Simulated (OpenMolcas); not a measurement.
# CHFO (SMILES O=CF) at HF/def2-TZVP (Cholesky decomposition)

What is the vertical ionisation energy of CHFO at HF/def2-TZVP (Cholesky decomposition)? 

Program for the calculation: OpenMolcas 26.06.

**Experimental background.**

NIST CCCBDB quotes, for the gas: dipole moment 2.02 D.

The results are compared with them further down.

## (1) The molecule

The species is CHFO (4 atoms), meant as a singlet with charge 0. SMILES: `O=CF`. The shape is that of a PBE0-D4/def2-TZVP optimisation.

Bond lengths: O1–C2 1.174 Å, C2–F3 1.336 Å, C2–H4 1.097 Å. Angles: O1–C2–F3 122.9°, O1–C2–H4 127.8°, F3–C2–H4 109.3°.

## (2) The energy at HF/def2-TZVP (Cholesky decomposition)

geom.xyz reads:

```xyz
4

O     -0.889340     0.201180     0.827740
C     -0.046400     0.067520     0.021620
F      0.585200    -1.091810    -0.181820
H      0.350540     0.823120    -0.667550
```

job.input reads:

```
* CHFO Hartree-Fock

&GATEWAY
 BasLib=$CurrDir
 Coord=geom.xyz
 Basis=def2-TZVP
 Group=NoSym

&SEWARD
 High

&SCF
 PrOrbitals=1 1
```

The basis set def2-TZVP is read from a file made from the Basis Set Exchange's data (not shown).

Command:

```
$ export MOLCAS_MEM=1860
$ pymolcas job.input > job.log
```

The log of the run:

```text
--- Start Module: gateway ---
[...]
--- Stop Module: gateway /rc=_RC_ALL_IS_WELL_ ---
--- Start Module: seward ---
[...]
      Basis functions           99
--- Stop Module: seward /rc=_RC_ALL_IS_WELL_ ---
[...]
--- Start Module: scf ---
[...]
       Convergence after  12 Iterations
[...]
::    Total SCF energy                               -212.8435517729
[...]
      Total spin, S                                     0.0000000000
[...]
      Total electronic charge=   24.000000
      Total            charge=   -0.000000
[...]
      Dipole Moment (debye):
      Origin of the operator (angstrom)=   -0.0690   -0.3309    0.1952
                   X=  1.2497E+00               Y=  1.2079E+00               Z= -1.7269E+00           Total=  2.4501E+00
      Quadrupole Moment (debye*angstrom):
[...]
--- Stop Module: scf /rc=_RC_ALL_IS_WELL_ ---
[...]
```

Wall time 7.5 s (1 thread of Arm Neoverse V1, shared host); peak memory 0.094 GiB.

## (3) The doublet cation, same level

geom.xyz is that of step 2.

job.input reads:

```
>>> EXPORT MOLCAS_PRINT=2

&gateway
  baslib
  $CurrDir
  coord
  geom.xyz
  basis
  def2-TZVP
  group
  NoSym

&seward
  high

&scf
  uhf
  charge
  1
  spin
  2
  prorbitals
  1 1
```

The basis set def2-TZVP is read from a file made from the Basis Set Exchange's data (not shown).

Command:

```
$ export MOLCAS_MEM=1860
$ pymolcas job.input > job.log
```

The log of the run:

```text
--- Start Module: gateway ---
[...]
--- Stop Module: gateway /rc=_RC_ALL_IS_WELL_ ---
--- Start Module: seward ---
[...]
      Basis functions           99
--- Stop Module: seward /rc=_RC_ALL_IS_WELL_ ---
[...]
--- Start Module: scf ---
[...]
       Convergence after  20 Iterations
[...]
::    Total SCF energy                               -212.4351347302
[...]
      Total spin, S                                     0.5102700420
[...]
      Total electronic charge=   23.000000
      Total            charge=    1.000000
[...]
      Dipole Moment (debye):
      Origin of the operator (angstrom)=   -0.0690   -0.3309    0.1952
                   X= -2.1710E-01               Y=  2.9888E+00               Z= -9.0968E-01           Total=  3.1317E+00
      Center of Charge (angstrom)
[...]
--- Stop Module: scf /rc=_RC_ALL_IS_WELL_ ---
[...]
```

It took 14 s on 1 thread of Arm Neoverse V1, shared host; peak memory 0.094 GiB.

## (4) Summary of results

Level: HF/def2-TZVP (Cholesky decomposition).

```
                                          quantity          value
                        singlet CHFO: total energy  -212.84355 Eh
                       singlet CHFO: dipole moment         2.45 D
                         singlet CHFO: HOMO energy      -13.96 eV
                         singlet CHFO: LUMO energy        3.50 eV
                       singlet CHFO: HOMO–LUMO gap       17.47 eV
                      doublet cation: total energy  -212.43513 Eh
doublet cation: HOMO energy (highest over α and β)      -25.50 eV
 doublet cation: LUMO energy (lowest over α and β)       -8.75 eV
                              doublet cation: ⟨S²⟩          0.771
vertical ionisation energy (to the doublet cation)      11.114 eV
```

In words: Removing an electron at fixed nuclei costs 11.11 eV (1072 kJ/mol). −ε(HOMO) before ionisation, 13.96 eV, is 2.85 eV above this ionisation energy. Mulliken charges (singlet CHFO) run from -0.35 on O1 to +0.46 on C2. At HF/def2-TZVP: The measured dipole moment is 2.02 D (NIST CCCBDB); the computed value is 0.43 D (21 %) too high. Mulliken charges (doublet cation) run from -0.06 on F3 to +0.57 on C2.
